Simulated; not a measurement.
# AlSiH₅ (singlet): wB97M-V, B2PLYP, RKS PBE0, RPA-PBE over a scan of the distance Al1–H4 along a hydrogen transfer, cc-pVTZ

Aim: run AlSiH₅ (singlet) with these functionals over a scan of the distance Al1–H4 along a hydrogen transfer, and hold them against the top wave-function level at the same points.

Program: an electronic-structure code, Gaussian basis. Level of theory: cc-pVTZ, all electrons in the functionals, frozen cores in the correlation of double hybrids and RPA. These are calculated values, not measurements.

Plan: wB97M-V, B2PLYP, RKS PBE0, RPA-PBE, at 1.586 Å; 1.701 Å; 1.931 Å; 2.161 Å; 2.391 Å.

### 1 What is computed

The geometry derives from fragments relaxed apart (PBE0/def2-TZVP) and kept rigid, so it is no stationary point. A hydrogen atom is moved between rigid fragments.

7 atoms, charge 0, spin multiplicity 1.

Atoms are counted from 1 here; the program's logs count them from 0.

Bond lengths: Al1–H2 1.586 Å, Al1–H3 1.586 Å, Al1–H4 1.586 Å, Si5–H6 1.526 Å, Si5–H7 1.526 Å. Angles: H2–Al1–H3 120.0°, H2–Al1–H4 120.0°, H3–Al1–H4 120.0°, H6–Si5–H7 91.2°.

No dispersion term is added; wB97M-V holds VV10 nonlocal correlation.

The geometry shown and the zero of energy belong to the point 1.586 Å. The yardstick, UCCSD(T), and other wave-function levels (R restricted, U unrestricted, valence and pair active spaces) come from earlier runs.

### 2 wB97M-V, 1.586 Å

The input, in.yaml:

```yaml
crystal:
  periodic: [false, false, false]
  atoms:
    - {symbol: Al, position_ang: [-1.939092, 0.029322, 0.000000]}
    - {symbol: H, position_ang: [-2.732015, 1.402706, 0.000000]}
    - {symbol: H, position_ang: [-2.732016, -1.344062, 0.000000]}
    - {symbol: H, position_ang: [-0.353244, 0.029322, 0.000000]}
    - {symbol: Si, position_ang: [1.891908, 0.029322, 0.000000]}
    - {symbol: H, position_ang: [2.504089, -0.844962, 1.090012]}
    - {symbol: H, position_ang: [2.504089, -0.844962, -1.090012]}
basis:
  gaussian: {orbitals: cc-pVTZ}
magnetization: {spin_polarized: true, initial_magnetization: 0}
hamiltonian: {xc: {name: wB97M-V}}
output: {orbitals: {seedname: orbitals}}
```

Started as:

```sh
$ dft run in.yaml --threads 2 --pin off --events-out ev --progress --plain --max-ram 15360MiB --backend cuda --devices 0, --max-vram 18GiB
```

Standard output, cut to the lines that bear on the results:

```text
Functional definition: wB97M-V
  name "wB97M-V"
  cite "Mardirossian & Head-Gordon, J. Chem. Phys. 144, 214110 (2016) doi:10.1063/1.4952647"
  cite "Becke, J. Chem. Phys. 107, 8554 (1997) doi:10.1063/1.475007"
  cite "Vydrov & Van Voorhis, J. Chem. Phys. 133, 244103 (2010) doi:10.1063/1.3521275"
  # Of w^i u^j: cxij and so on, Table III.
[...]
  gx(w, u) = 1 - cx + cx01*u + cx10*w
  gss(w, u) = css00 + css04*u^4 + css10*w + css20*w^2 + css43*w^4*u^3
  gos(w, u) = cos00 + cos10*w + (cos20 + cos21*u)*w^2 + (cos60 + cos61*u)*w^6
[...]
      + integral(e_c_pw_mod_opposite_spin*gos(b97_w_opposite, b97_u_opposite)) + vv10(b, c)
857 factors; their error is unknown
220 factors; integrals over basis functions are off by at most 1.6e-5 eV
[...]
mean field -14551.65106030 eV, -534.7633130025 hartree, gradient 3.8e-5 eV, S^2 0.000000; 1 other end points of the search recorded, 0 dependent functions left out
reference -14551.65111810 eV, -534.7633151268 hartree; 16, 16 occupied and 122, 122 virtual orbitals, 857 factors
Total energy: -14551.65111810 eV, -534.7633151268 hartree
```

It took 3.3 s on 1 × H100 (card shared with other runs) with 2 threads of AMD EPYC 7R13, shared host; peak host memory 0.91 GiB.

From the report: ⟨S²⟩ of the determinant 0.000 (pure singlet: 0.00).

### 3 wB97M-V, 1.701 Å

The input, in.yaml:

```yaml
crystal:
  periodic: [false, false, false]
  atoms:
    - {symbol: Al, position_ang: [-1.941023, 0.029322, 0.000000]}
    - {symbol: H, position_ang: [-2.733946, 1.402706, 0.000000]}
    - {symbol: H, position_ang: [-2.733947, -1.344062, 0.000000]}
    - {symbol: H, position_ang: [-0.240023, 0.029322, 0.000000]}
    - {symbol: Si, position_ang: [1.889977, 0.029322, 0.000000]}
    - {symbol: H, position_ang: [2.502158, -0.844962, 1.090012]}
    - {symbol: H, position_ang: [2.502158, -0.844962, -1.090012]}
basis:
  gaussian: {orbitals: cc-pVTZ}
magnetization: {spin_polarized: true, initial_magnetization: 0}
hamiltonian: {xc: {name: wB97M-V}}
output: {forces: true, orbitals: {seedname: orbitals}}
```

Launched as before.

Standard output, cut to the lines that bear on the results:

```text
Functional definition: wB97M-V
  name "wB97M-V"
  cite "Mardirossian & Head-Gordon, J. Chem. Phys. 144, 214110 (2016) doi:10.1063/1.4952647"
  cite "Becke, J. Chem. Phys. 107, 8554 (1997) doi:10.1063/1.475007"
  cite "Vydrov & Van Voorhis, J. Chem. Phys. 133, 244103 (2010) doi:10.1063/1.3521275"
  # Of w^i u^j: cxij and so on, Table III.
[...]
  gx(w, u) = 1 - cx + cx01*u + cx10*w
  gss(w, u) = css00 + css04*u^4 + css10*w + css20*w^2 + css43*w^4*u^3
  gos(w, u) = cos00 + cos10*w + (cos20 + cos21*u)*w^2 + (cos60 + cos61*u)*w^6
[...]
      + integral(e_c_pw_mod_opposite_spin*gos(b97_w_opposite, b97_u_opposite)) + vv10(b, c)
857 factors; their error is unknown
220 factors; integrals over basis functions are off by at most 1.7e-5 eV
[...]
mean field -14551.59893347 eV, -534.7613973770 hartree, gradient 4.3e-5 eV, S^2 0.000000; 1 other end points of the search recorded, 0 dependent functions left out
[...]
reference -14551.59899120 eV, -534.7613994987 hartree; 16, 16 occupied and 122, 122 virtual orbitals, 857 factors
Total energy: -14551.59899120 eV, -534.7613994987 hartree
Atom 0 at    -1.941023     0.029322     0.000000 Å, force     0.478308    -0.162037     0.000000 eV/Å
Atom 1 at    -2.733946     1.402706     0.000000 Å, force     0.225299    -0.101134     0.000000 eV/Å
Atom 2 at    -2.733947    -1.344062     0.000000 Å, force     0.139641     0.116331    -0.000000 eV/Å
Atom 3 at    -0.240023     0.029322     0.000000 Å, force    -0.910917    -0.275828    -0.000000 eV/Å
Atom 4 at     1.889977     0.029322     0.000000 Å, force     0.895067     0.907836    -0.000000 eV/Å
Atom 5 at     2.502158    -0.844962     1.090012 Å, force    -0.413699    -0.242584     0.027251 eV/Å
Atom 6 at     2.502158    -0.844962    -1.090012 Å, force    -0.413699    -0.242584    -0.027251 eV/Å
Dipole moment:    -0.438187     0.015249     0.000000 e Å
```

Run time: 7 s. Hardware: 1 × H100 (card shared with other runs) with 2 threads of AMD EPYC 7R13, shared host; peak host memory 0.91 GiB.

From the report: ⟨S²⟩ of the determinant 0.000 (pure singlet: 0.00).

From 1.586 Å: +1.2 kcal/mol.

### 4 wB97M-V, 1.931 Å

The input, in.yaml:

```yaml
crystal:
  periodic: [false, false, false]
  atoms:
    - {symbol: Al, position_ang: [-1.944879, 0.029322, 0.000000]}
    - {symbol: H, position_ang: [-2.737803, 1.402706, 0.000000]}
    - {symbol: H, position_ang: [-2.737803, -1.344062, 0.000000]}
    - {symbol: H, position_ang: [-0.013879, 0.029322, 0.000000]}
    - {symbol: Si, position_ang: [1.886121, 0.029322, 0.000000]}
    - {symbol: H, position_ang: [2.498301, -0.844962, 1.090012]}
    - {symbol: H, position_ang: [2.498301, -0.844962, -1.090012]}
basis:
  gaussian: {orbitals: cc-pVTZ}
magnetization: {spin_polarized: true, initial_magnetization: 0}
hamiltonian: {xc: {name: wB97M-V}}
output: {forces: true, orbitals: {seedname: orbitals}}
```

Launched as before.

Standard output, cut to the lines that bear on the results:

```text
Functional definition: wB97M-V
  name "wB97M-V"
  cite "Mardirossian & Head-Gordon, J. Chem. Phys. 144, 214110 (2016) doi:10.1063/1.4952647"
  cite "Becke, J. Chem. Phys. 107, 8554 (1997) doi:10.1063/1.475007"
  cite "Vydrov & Van Voorhis, J. Chem. Phys. 133, 244103 (2010) doi:10.1063/1.3521275"
  # Of w^i u^j: cxij and so on, Table III.
[...]
  gx(w, u) = 1 - cx + cx01*u + cx10*w
  gss(w, u) = css00 + css04*u^4 + css10*w + css20*w^2 + css43*w^4*u^3
  gos(w, u) = cos00 + cos10*w + (cos20 + cos21*u)*w^2 + (cos60 + cos61*u)*w^6
[...]
      + integral(e_c_pw_mod_opposite_spin*gos(b97_w_opposite, b97_u_opposite)) + vv10(b, c)
857 factors; their error is unknown
220 factors; integrals over basis functions are off by at most 2.1e-5 eV
[...]
mean field -14551.28936440 eV, -534.7500209234 hartree, gradient 2.7e-5 eV, S^2 0.000000; 1 other end points of the search recorded, 0 dependent functions left out
[...]
reference -14551.28942192 eV, -534.7500230374 hartree; 16, 16 occupied and 122, 122 virtual orbitals, 857 factors
Total energy: -14551.28942192 eV, -534.7500230374 hartree
Atom 0 at    -1.944879     0.029322     0.000000 Å, force     1.195002    -0.283225    -0.000000 eV/Å
Atom 1 at    -2.737803     1.402706     0.000000 Å, force     0.313176    -0.081474     0.000000 eV/Å
Atom 2 at    -2.737803    -1.344062     0.000000 Å, force     0.186900     0.120734     0.000000 eV/Å
Atom 3 at    -0.013879     0.029322     0.000000 Å, force    -1.554186    -0.259581     0.000000 eV/Å
Atom 4 at     1.886121     0.029322     0.000000 Å, force     0.963085     0.925132     0.000000 eV/Å
Atom 5 at     2.498301    -0.844962     1.090012 Å, force    -0.551989    -0.210793     0.056257 eV/Å
Atom 6 at     2.498301    -0.844962    -1.090012 Å, force    -0.551989    -0.210793    -0.056257 eV/Å
Dipole moment:    -0.645129     0.034526    -0.000000 e Å
```

Run time: 11 s. Hardware: 1 × H100 (card shared with other runs) with 2 threads of AMD EPYC 7R13, shared host; peak host memory 0.94 GiB.

From the report: ⟨S²⟩ of the determinant 0.000 (pure singlet: 0.00).

From 1.586 Å: +8.3 kcal/mol.

### 5 wB97M-V, 2.161 Å

The input, in.yaml:

```yaml
crystal:
  periodic: [false, false, false]
  atoms:
    - {symbol: Al, position_ang: [-1.948736, 0.029322, 0.000000]}
    - {symbol: H, position_ang: [-2.741660, 1.402706, 0.000000]}
    - {symbol: H, position_ang: [-2.741660, -1.344062, 0.000000]}
    - {symbol: H, position_ang: [0.212264, 0.029322, 0.000000]}
    - {symbol: Si, position_ang: [1.882264, 0.029322, 0.000000]}
    - {symbol: H, position_ang: [2.494444, -0.844962, 1.090012]}
    - {symbol: H, position_ang: [2.494444, -0.844962, -1.090012]}
basis:
  gaussian: {orbitals: cc-pVTZ}
magnetization: {spin_polarized: true, initial_magnetization: 0}
hamiltonian: {xc: {name: wB97M-V}}
output: {orbitals: {seedname: orbitals}}
```

Launched as before.

Standard output, cut to the lines that bear on the results:

```text
Functional definition: wB97M-V
  name "wB97M-V"
  cite "Mardirossian & Head-Gordon, J. Chem. Phys. 144, 214110 (2016) doi:10.1063/1.4952647"
  cite "Becke, J. Chem. Phys. 107, 8554 (1997) doi:10.1063/1.475007"
  cite "Vydrov & Van Voorhis, J. Chem. Phys. 133, 244103 (2010) doi:10.1063/1.3521275"
  # Of w^i u^j: cxij and so on, Table III.
[...]
  gx(w, u) = 1 - cx + cx01*u + cx10*w
  gss(w, u) = css00 + css04*u^4 + css10*w + css20*w^2 + css43*w^4*u^3
  gos(w, u) = cos00 + cos10*w + (cos20 + cos21*u)*w^2 + (cos60 + cos61*u)*w^6
[...]
      + integral(e_c_pw_mod_opposite_spin*gos(b97_w_opposite, b97_u_opposite)) + vv10(b, c)
857 factors; their error is unknown
220 factors; integrals over basis functions are off by at most 2.3e-5 eV
[...]
mean field -14550.93205472 eV, -534.7368900348 hartree, gradient 9.6e-6 eV, S^2 0.110829; 3 other end points of the search recorded, 0 dependent functions left out
reference -14550.93211179 eV, -534.7368921321 hartree; 16, 16 occupied and 122, 122 virtual orbitals, 857 factors
Total energy: -14550.93211179 eV, -534.7368921321 hartree
```

It took 12 s on 1 × H100 (card shared with other runs) with 2 threads of AMD EPYC 7R13, shared host; peak host memory 0.95 GiB.

From the report: ⟨S²⟩ of the determinant 0.111 (pure singlet: 0.00).

From 1.586 Å: +16.6 kcal/mol.

### 6 wB97M-V, 2.391 Å

The input, in.yaml:

```yaml
crystal:
  periodic: [false, false, false]
  atoms:
    - {symbol: Al, position_ang: [-1.952593, 0.029322, 0.000000]}
    - {symbol: H, position_ang: [-2.745517, 1.402706, 0.000000]}
    - {symbol: H, position_ang: [-2.745517, -1.344062, 0.000000]}
    - {symbol: H, position_ang: [0.438407, 0.029322, 0.000000]}
    - {symbol: Si, position_ang: [1.878407, 0.029322, 0.000000]}
    - {symbol: H, position_ang: [2.490587, -0.844962, 1.090012]}
    - {symbol: H, position_ang: [2.490587, -0.844962, -1.090012]}
basis:
  gaussian: {orbitals: cc-pVTZ}
magnetization: {spin_polarized: true, initial_magnetization: 0}
hamiltonian: {xc: {name: wB97M-V}}
output: {forces: true, orbitals: {seedname: orbitals}}
```

Launched as before.

Standard output, cut to the lines that bear on the results:

```text
Functional definition: wB97M-V
  name "wB97M-V"
  cite "Mardirossian & Head-Gordon, J. Chem. Phys. 144, 214110 (2016) doi:10.1063/1.4952647"
  cite "Becke, J. Chem. Phys. 107, 8554 (1997) doi:10.1063/1.475007"
  cite "Vydrov & Van Voorhis, J. Chem. Phys. 133, 244103 (2010) doi:10.1063/1.3521275"
  # Of w^i u^j: cxij and so on, Table III.
[...]
  gx(w, u) = 1 - cx + cx01*u + cx10*w
  gss(w, u) = css00 + css04*u^4 + css10*w + css20*w^2 + css43*w^4*u^3
  gos(w, u) = cos00 + cos10*w + (cos20 + cos21*u)*w^2 + (cos60 + cos61*u)*w^6
[...]
      + integral(e_c_pw_mod_opposite_spin*gos(b97_w_opposite, b97_u_opposite)) + vv10(b, c)
857 factors; their error is unknown
220 factors; integrals over basis functions are off by at most 2.4e-5 eV
[...]
mean field -14550.66022976 eV, -534.7269006520 hartree, gradient 2.6e-5 eV, S^2 0.733743; 6 other end points of the search recorded, 0 dependent functions left out
[...]
reference -14550.66028570 eV, -534.7269027075 hartree; 16, 16 occupied and 122, 122 virtual orbitals, 857 factors
Total energy: -14550.66028570 eV, -534.7269027075 hartree
Atom 0 at    -1.952593     0.029322     0.000000 Å, force     0.198172    -0.277690    -0.000000 eV/Å
Atom 1 at    -2.745517     1.402706     0.000000 Å, force     0.014250     0.091151     0.000000 eV/Å
Atom 2 at    -2.745517    -1.344062     0.000000 Å, force    -0.084647    -0.038308    -0.000000 eV/Å
Atom 3 at     0.438407     0.029322     0.000000 Å, force    -1.861027     0.223750     0.000000 eV/Å
Atom 4 at     1.878407     0.029322     0.000000 Å, force     2.852452    -1.006837    -0.000000 eV/Å
Atom 5 at     2.490587    -0.844962     1.090012 Å, force    -0.559600     0.503966     0.115424 eV/Å
Atom 6 at     2.490587    -0.844962    -1.090012 Å, force    -0.559600     0.503966    -0.115424 eV/Å
Dipole moment:    -0.192118     0.132913    -0.000000 e Å
```

Wall time 9 s (1 × H100 (card shared with other runs) with 2 threads of AMD EPYC 7R13, shared host); peak host memory 0.91 GiB.

From the report: ⟨S²⟩ of the determinant 0.734 (pure singlet: 0.00). The determinant is far from a pure spin state, so its energy mixes those of several spin states (harmless only where they are near-degenerate, as at dissociation).

From 1.586 Å: +22.8 kcal/mol.

### 7 B2PLYP, 1.586 Å

The input, in.yaml:

```yaml
crystal:
  periodic: [false, false, false]
  atoms:
    - {symbol: Al, position_ang: [-1.939092, 0.029322, 0.000000]}
    - {symbol: H, position_ang: [-2.732015, 1.402706, 0.000000]}
    - {symbol: H, position_ang: [-2.732016, -1.344062, 0.000000]}
    - {symbol: H, position_ang: [-0.353244, 0.029322, 0.000000]}
    - {symbol: Si, position_ang: [1.891908, 0.029322, 0.000000]}
    - {symbol: H, position_ang: [2.504089, -0.844962, 1.090012]}
    - {symbol: H, position_ang: [2.504089, -0.844962, -1.090012]}
basis:
  gaussian: {orbitals: cc-pVTZ}
magnetization: {spin_polarized: true, initial_magnetization: 0}
hamiltonian: {xc: {name: B2PLYP}}
correlation: {electrons: outside_noble_gas}
```

Same command.

Standard output, cut to the lines that bear on the results:

```text
Functional definition: B2PLYP
  name "B2PLYP"
  cite "Grimme, J. Chem. Phys. 124, 034108 (2006) doi:10.1063/1.2148954"
  cite "Becke, Phys. Rev. A 38, 3098 (1988) doi:10.1103/PhysRevA.38.3098"
  cite "Lee, Yang & Parr, Phys. Rev. B 37, 785 (1988) doi:10.1103/PhysRevB.37.785"
[...]
801 factors; integrals over basis functions are off by at most 1.2e-3 eV
[...]
mean field -14544.60804726 eV, -534.5044870473 hartree, gradient 6.4e-6 eV, S^2 0.000000; 2 other end points of the search recorded, 0 dependent functions left out
10 core orbitals not correlated: weight in the atoms' cores, before any rotation towards them, 1.000 or more for the frozen orbitals, at most 0.000 for the correlated occupied ones
reference -14544.60822894 eV, -534.5044937239 hartree; 6, 6 occupied and 122, 122 virtual orbitals, 801 factors
second order -7.14027051 eV of doubles, -0.00000000 eV of singles
Total energy: -14546.53610197 eV, -534.5753417512 hartree
```

Run time: 5.5 s. Hardware: 1 × H100 (card shared with other runs) with 2 threads of AMD EPYC 7R13, shared host; peak host memory 0.81 GiB.

From the report: ⟨S²⟩ of the determinant 0.000 (pure singlet: 0.00).

### 8 B2PLYP, 1.701 Å

The input, in.yaml:

```yaml
crystal:
  periodic: [false, false, false]
  atoms:
    - {symbol: Al, position_ang: [-1.941023, 0.029322, 0.000000]}
    - {symbol: H, position_ang: [-2.733946, 1.402706, 0.000000]}
    - {symbol: H, position_ang: [-2.733947, -1.344062, 0.000000]}
    - {symbol: H, position_ang: [-0.240023, 0.029322, 0.000000]}
    - {symbol: Si, position_ang: [1.889977, 0.029322, 0.000000]}
    - {symbol: H, position_ang: [2.502158, -0.844962, 1.090012]}
    - {symbol: H, position_ang: [2.502158, -0.844962, -1.090012]}
basis:
  gaussian: {orbitals: cc-pVTZ}
magnetization: {spin_polarized: true, initial_magnetization: 0}
hamiltonian: {xc: {name: B2PLYP}}
correlation: {electrons: outside_noble_gas}
```

The command is unchanged.

Standard output, cut to the lines that bear on the results:

```text
Functional definition: B2PLYP
  name "B2PLYP"
  cite "Grimme, J. Chem. Phys. 124, 034108 (2006) doi:10.1063/1.2148954"
  cite "Becke, Phys. Rev. A 38, 3098 (1988) doi:10.1103/PhysRevA.38.3098"
  cite "Lee, Yang & Parr, Phys. Rev. B 37, 785 (1988) doi:10.1103/PhysRevB.37.785"
[...]
803 factors; integrals over basis functions are off by at most 1.0e-3 eV
[...]
mean field -14544.55187197 eV, -534.5024226437 hartree, gradient 7.3e-6 eV, S^2 0.000000; 2 other end points of the search recorded, 0 dependent functions left out
10 core orbitals not correlated: weight in the atoms' cores, before any rotation towards them, 1.000 or more for the frozen orbitals, at most 0.000 for the correlated occupied ones
reference -14544.55205325 eV, -534.5024293056 hartree; 6, 6 occupied and 122, 122 virtual orbitals, 803 factors
second order -7.21270004 eV of doubles, -0.00000000 eV of singles
Total energy: -14546.49948226 eV, -534.5739960017 hartree
```

It took 4.7 s on 1 × H100 (card shared with other runs) with 2 threads of AMD EPYC 7R13, shared host; peak host memory 0.81 GiB.

From the report: ⟨S²⟩ of the determinant 0.000 (pure singlet: 0.00).

From 1.586 Å: +0.8 kcal/mol.

### 9 B2PLYP, 1.931 Å

The input, in.yaml:

```yaml
crystal:
  periodic: [false, false, false]
  atoms:
    - {symbol: Al, position_ang: [-1.944879, 0.029322, 0.000000]}
    - {symbol: H, position_ang: [-2.737803, 1.402706, 0.000000]}
    - {symbol: H, position_ang: [-2.737803, -1.344062, 0.000000]}
    - {symbol: H, position_ang: [-0.013879, 0.029322, 0.000000]}
    - {symbol: Si, position_ang: [1.886121, 0.029322, 0.000000]}
    - {symbol: H, position_ang: [2.498301, -0.844962, 1.090012]}
    - {symbol: H, position_ang: [2.498301, -0.844962, -1.090012]}
basis:
  gaussian: {orbitals: cc-pVTZ}
magnetization: {spin_polarized: true, initial_magnetization: 0}
hamiltonian: {xc: {name: B2PLYP}}
correlation: {electrons: outside_noble_gas}
```

The command is unchanged.

Standard output, cut to the lines that bear on the results:

```text
Functional definition: B2PLYP
  name "B2PLYP"
  cite "Grimme, J. Chem. Phys. 124, 034108 (2006) doi:10.1063/1.2148954"
  cite "Becke, Phys. Rev. A 38, 3098 (1988) doi:10.1103/PhysRevA.38.3098"
  cite "Lee, Yang & Parr, Phys. Rev. B 37, 785 (1988) doi:10.1103/PhysRevB.37.785"
[...]
803 factors; integrals over basis functions are off by at most 1.4e-3 eV
[...]
mean field -14544.23807703 eV, -534.4908908921 hartree, gradient 2.2e-6 eV, S^2 0.016524; 3 other end points of the search recorded, 0 dependent functions left out
10 core orbitals not correlated: weight in the atoms' cores, before any rotation towards them, 1.000 or more for the frozen orbitals, at most 0.000 for the correlated occupied ones
reference -14544.23825789 eV, -534.4908975387 hartree; 6, 6 occupied and 122, 122 virtual orbitals, 803 factors
second order -7.41257023 eV of doubles, -0.00000000 eV of singles
Total energy: -14546.23965185 eV, -534.5644474102 hartree
```

Wall time 9.5 s (1 × H100 (card shared with other runs) with 2 threads of AMD EPYC 7R13, shared host); peak host memory 0.81 GiB.

From the report: ⟨S²⟩ of the determinant 0.017 (pure singlet: 0.00).

From 1.586 Å: +6.8 kcal/mol.

### 10 B2PLYP, 2.161 Å

The input, in.yaml:

```yaml
crystal:
  periodic: [false, false, false]
  atoms:
    - {symbol: Al, position_ang: [-1.948736, 0.029322, 0.000000]}
    - {symbol: H, position_ang: [-2.741660, 1.402706, 0.000000]}
    - {symbol: H, position_ang: [-2.741660, -1.344062, 0.000000]}
    - {symbol: H, position_ang: [0.212264, 0.029322, 0.000000]}
    - {symbol: Si, position_ang: [1.882264, 0.029322, 0.000000]}
    - {symbol: H, position_ang: [2.494444, -0.844962, 1.090012]}
    - {symbol: H, position_ang: [2.494444, -0.844962, -1.090012]}
basis:
  gaussian: {orbitals: cc-pVTZ}
magnetization: {spin_polarized: true, initial_magnetization: 0}
hamiltonian: {xc: {name: B2PLYP}}
correlation: {electrons: outside_noble_gas}
```

Launched as before.

Standard output, cut to the lines that bear on the results:

```text
Functional definition: B2PLYP
  name "B2PLYP"
  cite "Grimme, J. Chem. Phys. 124, 034108 (2006) doi:10.1063/1.2148954"
  cite "Becke, Phys. Rev. A 38, 3098 (1988) doi:10.1103/PhysRevA.38.3098"
  cite "Lee, Yang & Parr, Phys. Rev. B 37, 785 (1988) doi:10.1103/PhysRevB.37.785"
[...]
800 factors; integrals over basis functions are off by at most 1.7e-3 eV
[...]
mean field -14544.01845872 eV, -534.4828200681 hartree, gradient 2.0e-6 eV, S^2 0.545346; 7 other end points of the search recorded, 0 dependent functions left out
10 core orbitals not correlated: weight in the atoms' cores, before any rotation towards them, 1.000 or more for the frozen orbitals, at most 0.000 for the correlated occupied ones
reference -14544.01864000 eV, -534.4828267300 hartree; 6, 6 occupied and 122, 122 virtual orbitals, 800 factors
second order -7.07400744 eV of doubles, -0.00000000 eV of singles
Total energy: -14545.92862201 eV, -534.5530172742 hartree
```

Run time: 7 s. Hardware: 1 × H100 (card shared with other runs) with 2 threads of AMD EPYC 7R13, shared host; peak host memory 0.81 GiB.

From the report: ⟨S²⟩ of the determinant 0.545 (pure singlet: 0.00). The determinant is far from a pure spin state, so its energy mixes those of several spin states (harmless only where they are near-degenerate, as at dissociation).

From 1.586 Å: +14.0 kcal/mol.

(Continued in part 2 of 2.)
